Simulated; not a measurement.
# bcc V, bulk modulus

Reference value: 161 GPa (measured, corrected for temperature and zero-point phonon effects, sources range from 159 to 166; as tabulated in Levämäki et al. (2014), arXiv:1402.3671).

Task: Which of these levels comes closest to the reference?
A) PBE0
B) PBE
C) LDA
D) BLYP

Result: D, BLYP

```tsv
level (code)	value (GPa)	cell (Å³/atom)	error (%)
LDA	209	12.53	+30
BLYP	169	13.84	+5.0
PBE	182	13.46	+13.0
PBE0	211	12.99	+31
```

Of these levels BLYP (+5.0 %) comes nearest. PBE0 (+31 %) and LDA (+30 %) miss by most, and their order is not settled: PBE0's fit to energies gives 211 GPa, its fit to pressures 208 GPa. Of these only BLYP lands within 10 %. All 4 levels lie above the reference.

The crystal itself was run without spin with LDA, BLYP, PBE, PBE0. Each level is taken at its own relaxed cell. Cutoffs and k meshes differ between the levels. The program's density-functional and Hartree–Fock values are scalar-relativistic unless marked +SOC, with PAW data made under PBE.

Differences are worked out from the printed values.
